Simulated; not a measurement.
# BH4 (doublet): wave-function methods side by side at distance B1–H5 = 2.286 Å, cc-pVDZ, part 2 of 2

Gaussian basis; cc-pVDZ, core rule «outside noble gas», up to 1 orbitals frozen.

**10. CCSDTQ on ROHF**

Contents of in.yaml:

```yaml
crystal:
  periodic: [false, false, false]
  atoms:
    - {symbol: B, position_ang: [-0.025051, 0.048236, 0.047775]}
    - {symbol: H, position_ang: [0.389634, 0.860732, 0.858428]}
    - {symbol: H, position_ang: [-0.449378, -0.759457, 0.858236]}
    - {symbol: H, position_ang: [-0.437863, 0.856883, -0.767668]}
    - {symbol: H, position_ang: [0.766299, -1.475533, -1.461426]}
basis:
  gaussian: {orbitals: cc-pVDZ}
magnetization: {spin_polarized: false, initial_magnetization: 1}
correlation: {method: ccsdtq, electrons: outside_noble_gas}
```

Run with:

```
$ dft run in.yaml --threads 2 --pin off --events-out ev --progress --plain --max-ram 34560MiB --backend cuda --devices 0, --max-vram 37GiB
```

The program printed:

```text
Functional definition: HF
  name "HF"
  cite "Fock, Z. Phys. 61, 126 (1930) doi:10.1007/BF01340294"
  parent pbe
  exchange = exact_x
  correlation = 0
623 factors; integrals over basis functions are off by at most 2.1e-7 eV
mean field evaluation 1: about -728.5873 eV, gradient 1.1e1 eV
mean field evaluation 2: about -728.5871 eV, gradient 1.1e1 eV
mean field evaluation 4: about -730.2577 eV, gradient 1.9e0 eV
mean field evaluation 8: about -730.2883 eV, gradient 1.1e-3 eV
mean field evaluation 16: about -730.2877 eV, gradient 2.5e-1 eV
mean field evaluation 32: about -720.7169 eV, gradient 5.6e-2 eV
mean field -730.28833672 eV, -26.8376013673 hartree, gradient 6.9e-7 eV, S^2 0.750000; 1 other end points of the search recorded, 0 dependent functions left out
1 core orbitals not correlated: weight in the atoms' cores, before any rotation towards them, 1.000 or more for the frozen orbitals, at most 0.000 for the correlated occupied ones
reference -730.28833672 eV, -26.8376013673 hartree; 4, 3 occupied and 29, 30 virtual orbitals, 623 factors
second order -2.65493053 eV of doubles, -0.00567071 eV of singles
cycle   1  -3.16721451 eV  change   -5.1e-1 eV  update   5.3e-2
cycle   2  -3.41168585 eV  change   -2.4e-1 eV  update   2.3e-2
cycle   3  -3.42229391 eV  change   -1.1e-2 eV  update   1.0e-2
cycle   4  -3.43027892 eV  change   -8.0e-3 eV  update   7.3e-3
cycle   5  -3.43374672 eV  change   -3.5e-3 eV  update   4.9e-3
cycle   6  -3.43458431 eV  change   -8.4e-4 eV  update   2.4e-3
cycle   7  -3.43691325 eV  change   -2.3e-3 eV  update   1.6e-3
cycle   8  -3.43795396 eV  change   -1.0e-3 eV  update   9.4e-4
cycle   9  -3.43784746 eV  change    1.1e-4 eV  update   4.9e-4
cycle  10  -3.43810682 eV  change   -2.6e-4 eV  update   2.3e-4
cycle  11  -3.43821032 eV  change   -1.0e-4 eV  update   1.1e-4
cycle  12  -3.43821501 eV  change   -4.7e-6 eV  update   4.7e-5
cycle  13  -3.43819154 eV  change    2.3e-5 eV  update   2.7e-5
cycle  14  -3.43817552 eV  change    1.6e-5 eV  update   1.5e-5
cycle  15  -3.43817436 eV  change    1.2e-6 eV  update   7.2e-6
cycle  16  -3.43817708 eV  change   -2.7e-6 eV  update   4.7e-6
cycle  17  -3.43817844 eV  change   -1.4e-6 eV  update   2.0e-6
cycle  18  -3.43817810 eV  change    3.4e-7 eV  update   1.3e-6
cycle  19  -3.43817741 eV  change    6.9e-7 eV  update   1.2e-6
cycle  20  -3.43817722 eV  change    1.9e-7 eV  update   6.3e-7
Total energy: -733.72651394 eV, -26.9639520497 hartree
```

It took 11 s on 1 × H100 (card shared with other runs) with 2 threads of AMD EPYC 7R13, shared host; peak host memory 0.84 GiB.

From the report: correlation -3.4382 eV; T1 0.025; largest double amplitude 0.05.

**11. CCSDTQ on UHF**

Changes to in.yaml since step 10:

```diff
@@ -10,3 +10,3 @@
   gaussian: {orbitals: cc-pVDZ}
-magnetization: {spin_polarized: false, initial_magnetization: 1}
+magnetization: {spin_polarized: true, initial_magnetization: 1}
 correlation: {method: ccsdtq, electrons: outside_noble_gas}
```

Same command.

The program printed:

```text
Functional definition: HF
  name "HF"
  cite "Fock, Z. Phys. 61, 126 (1930) doi:10.1007/BF01340294"
  parent pbe
  exchange = exact_x
  correlation = 0
623 factors; integrals over basis functions are off by at most 2.1e-7 eV
mean field evaluation 1: about -728.6430 eV, gradient 8.9e0 eV
mean field evaluation 2: about -728.6428 eV, gradient 8.9e0 eV
mean field evaluation 4: about -730.2257 eV, gradient 1.5e0 eV
mean field evaluation 8: about -730.3042 eV, gradient 7.8e-2 eV
mean field evaluation 16: about -730.2939 eV, gradient 4.9e-1 eV
mean field evaluation 32: about -727.4159 eV, gradient 1.6e-3 eV
mean field -730.30455524 eV, -26.8381973870 hartree, gradient 2.0e-6 eV, S^2 0.758285; 1 other end points of the search recorded, 0 dependent functions left out
determinant -730.30455524 eV, -26.8381973870 hartree, with singles and doubles -733.66451132 eV, -26.9616734953 hartree
determinant -727.41590570 eV, -26.7320414743 hartree, with singles and doubles -730.62826759 eV, -26.8500935963 hartree
1 core orbitals not correlated: weight in the atoms' cores, before any rotation towards them, 1.000 or more for the frozen orbitals, at most 0.000 for the correlated occupied ones
reference -730.30455524 eV, -26.8381973870 hartree; 4, 3 occupied and 29, 30 virtual orbitals, 623 factors
second order -2.65300450 eV of doubles, -0.00000000 eV of singles
cycle   1  -3.15789153 eV  change   -5.0e-1 eV  update   5.2e-2
cycle   2  -3.39858513 eV  change   -2.4e-1 eV  update   2.1e-2
cycle   3  -3.40817561 eV  change   -9.6e-3 eV  update   8.1e-3
cycle   4  -3.41435982 eV  change   -6.2e-3 eV  update   5.7e-3
cycle   5  -3.41766236 eV  change   -3.3e-3 eV  update   4.2e-3
cycle   6  -3.41929836 eV  change   -1.6e-3 eV  update   2.4e-3
cycle   7  -3.42166374 eV  change   -2.4e-3 eV  update   1.4e-3
cycle   8  -3.42215274 eV  change   -4.9e-4 eV  update   6.6e-4
cycle   9  -3.42188152 eV  change    2.7e-4 eV  update   3.4e-4
cycle  10  -3.42194816 eV  change   -6.7e-5 eV  update   1.7e-4
cycle  11  -3.42199270 eV  change   -4.5e-5 eV  update   8.2e-5
cycle  12  -3.42199436 eV  change   -1.7e-6 eV  update   3.5e-5
cycle  13  -3.42198219 eV  change    1.2e-5 eV  update   1.8e-5
cycle  14  -3.42196673 eV  change    1.5e-5 eV  update   9.4e-6
cycle  15  -3.42196261 eV  change    4.1e-6 eV  update   4.9e-6
cycle  16  -3.42196395 eV  change   -1.3e-6 eV  update   3.4e-6
cycle  17  -3.42196490 eV  change   -9.5e-7 eV  update   2.2e-6
cycle  18  -3.42196436 eV  change    5.4e-7 eV  update   1.8e-6
cycle  19  -3.42196344 eV  change    9.2e-7 eV  update   2.6e-6
cycle  20  -3.42196301 eV  change    4.3e-7 eV  update   2.1e-6
cycle  21  -3.42196291 eV  change    1.0e-7 eV  update   1.9e-6
cycle  22  -3.42196292 eV  change   -1.3e-8 eV  update   1.2e-6
cycle  23  -3.42196285 eV  change    6.9e-8 eV  update   6.9e-7
Total energy: -733.72651810 eV, -26.9639522024 hartree
```

Run time: 12 s. Hardware: 1 × H100 (card shared with other runs) with 2 threads of AMD EPYC 7R13, shared host; peak host memory 0.85 GiB.

From the report: ⟨S²⟩ of the determinant 0.758 (pure doublet: 0.75); correlation -3.4220 eV; T1 0.015; largest double amplitude 0.05.

**12. CASSCF and MRCISD+Q, 3 electrons in 3 orbitals**

Changes to in.yaml since step 11:

```diff
@@ -10,3 +10,3 @@
   gaussian: {orbitals: cc-pVDZ}
-magnetization: {spin_polarized: true, initial_magnetization: 1}
-correlation: {method: ccsdtq, electrons: outside_noble_gas}
+magnetization: {spin_polarized: false, initial_magnetization: 1}
+correlation: {method: fic_mrcisd_q, electrons: outside_noble_gas, active_space: {window: {electrons: 3, orbitals: 3}}}
```

Run with:

```
$ dft run in.yaml --threads 1 --pin off --events-out ev --progress --plain --max-ram 3840MiB --backend cpu
```

The program printed:

```text
Functional definition: HF
  name "HF"
  cite "Fock, Z. Phys. 61, 126 (1930) doi:10.1007/BF01340294"
  parent pbe
  exchange = exact_x
  correlation = 0
301 factors; integrals over basis functions are off by at most 1.5e-3 eV
mean field evaluation 1: about -728.5873 eV, gradient 1.1e1 eV
mean field evaluation 2: about -728.5871 eV, gradient 1.1e1 eV
mean field evaluation 4: about -730.2576 eV, gradient 1.9e0 eV
mean field evaluation 8: about -730.2883 eV, gradient 1.1e-3 eV
mean field evaluation 16: about -730.2883 eV, gradient 6.9e-7 eV
mean field -730.28832499 eV, -26.8376009361 hartree, gradient 6.9e-7 eV, S^2 0.750000; 1 other end points of the search recorded, 0 dependent functions left out
reference -730.28832499 eV, -26.8376009361 hartree; 5, 4 occupied and 29, 30 virtual orbitals, 301 factors
state -730.71638486 eV, -26.8533318461 hartree
contracted CI cycle   1: correlation 0.00000000 eV, 0.0000000000 hartree, residual 1.33e1 eV
contracted CI cycle   2: correlation -2.74474295 eV, -0.1008674428 hartree, residual 2.30e0 eV
contracted CI cycle   3: correlation -2.83635973 eV, -0.1042342974 hartree, residual 7.19e-1 eV
contracted CI cycle   4: correlation -2.84690791 eV, -0.1046219360 hartree, residual 2.75e-1 eV
contracted CI cycle   5: correlation -2.84885491 eV, -0.1046934870 hartree, residual 1.39e-1 eV
contracted CI cycle   6: correlation -2.84937646 eV, -0.1047126534 hartree, residual 6.50e-2 eV
contracted CI cycle   7: correlation -2.84947793 eV, -0.1047163825 hartree, residual 2.53e-2 eV
contracted CI cycle   8: correlation -2.84949407 eV, -0.1047169757 hartree, residual 1.16e-2 eV
contracted CI cycle   9: correlation -2.84949745 eV, -0.1047170999 hartree, residual 5.25e-3 eV
contracted CI cycle  10: correlation -2.84949812 eV, -0.1047171245 hartree, residual 2.30e-3 eV
contracted CI cycle  11: correlation -2.84949823 eV, -0.1047171286 hartree, residual 8.76e-4 eV
state -730.71638486 eV, -26.8533318461 hartree; corrected -733.72958691 eV, -26.9640649790 hartree
Total energy: -733.72958691 eV, -26.9640649790 hartree
```

It took 0.58 s on 1 thread of AMD EPYC 7R13, shared host.

From the report: 9 determinants; active occupations 1.98, 1.00, 0.02.

**13. CASSCF and NEVPT2, 3 electrons in 3 orbitals**

Changes to in.yaml since step 12:

```diff
@@ -11,2 +11,2 @@
 magnetization: {spin_polarized: false, initial_magnetization: 1}
-correlation: {method: fic_mrcisd_q, electrons: outside_noble_gas, active_space: {window: {electrons: 3, orbitals: 3}}}
+correlation: {method: sc_nevpt2, electrons: outside_noble_gas, active_space: {window: {electrons: 3, orbitals: 3}}}
```

Launched as before.

The program printed:

```text
Functional definition: HF
  name "HF"
  cite "Fock, Z. Phys. 61, 126 (1930) doi:10.1007/BF01340294"
  parent pbe
  exchange = exact_x
  correlation = 0
301 factors; integrals over basis functions are off by at most 1.5e-3 eV
mean field evaluation 1: about -728.5873 eV, gradient 1.1e1 eV
mean field evaluation 2: about -728.5871 eV, gradient 1.1e1 eV
mean field evaluation 4: about -730.2576 eV, gradient 1.9e0 eV
mean field evaluation 8: about -730.2883 eV, gradient 1.1e-3 eV
mean field evaluation 16: about -730.2883 eV, gradient 6.9e-7 eV
mean field -730.28832499 eV, -26.8376009361 hartree, gradient 6.9e-7 eV, S^2 0.750000; 1 other end points of the search recorded, 0 dependent functions left out
reference -730.28832499 eV, -26.8376009361 hartree; 5, 4 occupied and 29, 30 virtual orbitals, 301 factors
state -730.71638486 eV, -26.8533318461 hartree
state -730.71638486 eV, -26.8533318461 hartree; corrected -732.95323613 eV, -26.9355346142 hartree
Total energy: -732.95323613 eV, -26.9355346142 hartree
```

Wall time 0.37 s (1 thread of AMD EPYC 7R13, shared host).

From the report: 9 determinants; active occupations 1.98, 1.00, 0.02.

**14. Full CI**

Changes to in.yaml since step 13:

```diff
@@ -11,2 +11,2 @@
 magnetization: {spin_polarized: false, initial_magnetization: 1}
-correlation: {method: sc_nevpt2, electrons: outside_noble_gas, active_space: {window: {electrons: 3, orbitals: 3}}}
+correlation: {method: fci, electrons: outside_noble_gas}
```

Run with:

```
$ dft run in.yaml --threads 2 --pin off --events-out ev --progress --plain --max-ram 34560MiB --backend cuda --devices 0, --max-vram 37GiB
```

The program printed:

```text
Functional definition: HF
  name "HF"
  cite "Fock, Z. Phys. 61, 126 (1930) doi:10.1007/BF01340294"
  parent pbe
  exchange = exact_x
  correlation = 0
623 factors; integrals over basis functions are off by at most 2.1e-7 eV
mean field evaluation 1: about -728.5873 eV, gradient 1.1e1 eV
mean field evaluation 2: about -728.5871 eV, gradient 1.1e1 eV
mean field evaluation 4: about -730.2577 eV, gradient 1.9e0 eV
mean field evaluation 8: about -730.2883 eV, gradient 1.1e-3 eV
mean field evaluation 16: about -730.2883 eV, gradient 6.9e-7 eV
mean field -730.28833672 eV, -26.8376013673 hartree, gradient 6.9e-7 eV, S^2 0.750000; 1 other end points of the search recorded, 0 dependent functions left out
1 core orbitals not correlated: weight in the atoms' cores, before any rotation towards them, 1.000 or more for the frozen orbitals, at most 0.000 for the correlated occupied ones
reference -730.28833672 eV, -26.8376013673 hartree; 4, 3 occupied and 29, 30 virtual orbitals, 623 factors
state -733.72651640 eV, -26.9639521400 hartree
Total energy: -733.72651640 eV, -26.9639521400 hartree
```

Wall time 14 s (1 × H100 (card shared with other runs) with 2 threads of AMD EPYC 7R13, shared host); peak host memory 0.88 GiB.

From the report: 111,624,920 determinants, symmetry A'.

**15. How many determinants matter**

Natural occupations of the FCI state about the gap (report; correlated orbitals 1 to 10): 1.961, 1.953, 1.941, 0.999, 0.033, 0.024, 0.018, 0.016, 0.010, 0.009. The count of effectively unpaired electrons, Σ n²(2 − n)², is 1.04; a single determinant of this spin has 1.

**16. Misses and costs**

The yardstick is full CI for this spin, exact in this basis with these frozen cores. Rows without a time come out of other runs: HF, MP2 and CCSD of CCSD(T), CCSDT of CCSDT(Q), CASSCF and MRCISD of the multireference runs.

Differences are taken before rounding.

| method | energy from the lowest RHF (meV) | from FCI (meV) | time |
| --- | --- | --- | --- |
| RHF | 0.0 | +3438.2 |  |
| UHF | -16.2 | +3422.0 |  |
| RMP2 | -2660.6 | +777.6 |  |
| UMP2 | -2669.2 | +769.0 |  |
| CISD | -3244.9 | +193.3 | 0.42 s |
| RCCSD | -3365.5 | +72.6 |  |
| UCCSD | -3365.5 | +72.7 |  |
| RCCSD(T) | -3421.1 | +17.1 | 0.8 s |
| UCCSD(T) | -3421.1 | +17.1 | 0.7 s |
| BCCD(T) | -3421.1 | +17.1 | 0.79 s |
| RCCSDT | -3436.5 | +1.7 |  |
| UCCSDT | -3436.5 | +1.7 |  |
| CISDTQ | -3434.5 | +3.7 | 6 s (GPU) |
| RCCSDT(Q) | -3437.9 | +0.3 | 7.5 s |
| UCCSDT(Q) | -3438.0 | +0.2 | 7 s |
| RCCSDTQ | -3438.2 | 0.0 | 11 s (GPU) |
| UCCSDTQ | -3438.2 | 0.0 | 12 s (GPU) |
| CASSCF pair | -428.1 | +3010.1 |  |
| NEVPT2 pair | -2664.9 | +773.3 | 0.37 s |
| MRCISD pair | -3277.6 | +160.6 |  |
| MRCISD+Q pair | -3441.3 | -3.1 | 0.58 s |
| FCI | -3438.2 | 0 | 14 s (GPU) |

Some runs used a GPU and others CPU threads alone; cost is compared among the CPU runs only.

Among the levels timed on like hardware, those that no quicker one beats, quickest first: NEVPT2 pair (0.37 s, +773.3 meV); CISD (0.42 s, +193.3 meV); MRCISD+Q pair (0.58 s, -3.1 meV); UCCSDT(Q) (7 s, +0.2 meV). Runs this short are mostly start-up, so their order is noise.

**17. Outcome**

This closing draws on all 2 parts.

| quantity | value |
| --- | --- |
| FCI below the RHF energy | -3.4382 eV |
| RMP2 from FCI | +777.6 meV |
| UMP2 from FCI | +769.0 meV |
| RCCSD from FCI | +72.6 meV |
| RCCSD(T) from FCI | +17.1 meV |
| UCCSD(T) from FCI | +17.1 meV |
| RCCSDT(Q) from FCI | +0.3 meV |
| UCCSDT(Q) from FCI | +0.2 meV |
| NEVPT2 pair from FCI | +773.3 meV |
| MRCISD+Q pair from FCI | -3.1 meV |
| levels within 1 kcal/mol (43 meV) | RCCSD(T), UCCSD(T), BCCD(T), RCCSDT, UCCSDT, CISDTQ, RCCSDT(Q), UCCSDT(Q), RCCSDTQ, UCCSDTQ, MRCISD+Q pair |
| T1 diagnostic | 0.023 |
| effectively unpaired electrons | 1.04 |

In words: RCCSD(T) misses by +17.1 meV, 0.5 % of the correlation energy. MRCISD+Q pair falls below full CI: the +Q correction isn't variational, and the cores differ from full CI's. One determinant dominates. Of the multireference levels listed MRCISD+Q pair comes nearest in total energy (-3.1 meV), which doesn't show that its space is the better one. These misses are within one basis, not against nature; the frozen cores of restricted and unrestricted runs differ, which can shift their rows.
